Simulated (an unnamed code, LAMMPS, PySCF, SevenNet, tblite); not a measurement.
How well does each level of theory give the cohesive energy of rock-salt KCl?

Reference value: 3.37 ± 0.007 eV/atom (measured, zero-point energy (Debye estimate) added; relative to neutral atoms; as tabulated in Doll and Stoll (1997), arXiv:cond-mat/9707218).

```csv
level (code),value (eV/atom),cell (Å³/atom)
EIM (LAMMPS),3.34,30.96
GFN2-xTB (tblite),3.24,30.17
SevenNet-0,2.56,32.34
LDA (unnamed code),3.53,28.04
PBE (PySCF),[?],32.45
r²SCAN (unnamed code),3.31,31.15
HSE06 (unnamed code),[?],31.93
Hartree–Fock (PySCF),2.64 ± 0.04,34.50
MP2 (PySCF),[?],29.38
```

What belongs in the gaps?


- PBE (PySCF), value (eV/atom): 3.13 ± 0.04
- HSE06 (unnamed code), value (eV/atom): 3.16
- MP2 (PySCF), value (eV/atom): 3.51 ± 0.1

Errors against the reference: EIM -0.03 eV/atom, GFN2-xTB -0.13 eV/atom, SevenNet-0 -0.81 eV/atom, LDA +0.16 eV/atom, PBE -0.24 eV/atom, r²SCAN -0.06 eV/atom, HSE06 -0.21 eV/atom, Hartree–Fock -0.73 eV/atom, MP2 +0.14 eV/atom.

Leaving aside EIM (such potentials are often fitted to it), GFN2-xTB (doubt noted below), SevenNet-0 (doubt noted below): Once the reference is moved by up to 0.03 eV/atom (a margin picked here for doubts on the reference and the settings) and values within 0.03 eV/atom count as equal, the nearest can be r²SCAN (-0.06 eV/atom) or MP2 (+0.14 eV/atom). Farthest off among them: Hartree–Fock (-0.73 eV/atom). Within 0.5 eV/atom: LDA, PBE, r²SCAN, HSE06, MP2.

A ± on a computed value is a rough bar: the spread of its extrapolation, a floor set from checks against published values, or a statistical error. GFN2-xTB: the free atoms are run in the same model without spin. GFN2-xTB: the method was fitted mainly to molecules. GFN2-xTB: the run uses a supercell at the zone centre in place of a k mesh. SevenNet-0: free atoms can lie outside what these potentials were trained on. Each level is taken at its own relaxed cell. Cutoffs and k meshes differ between the levels. The unnamed code's density-functional and Hartree–Fock values are scalar-relativistic unless marked +SOC, with PAW data made under PBE.

Empirical potentials (EIM) are fitted to chosen data: where that held the value shown, agreement is built in, and what lay outside the fit can be far off. Machine-learned potentials (SevenNet-0) are trained on DFT data: a solid inside that data is no test of them.

Differences are worked out from the printed values.
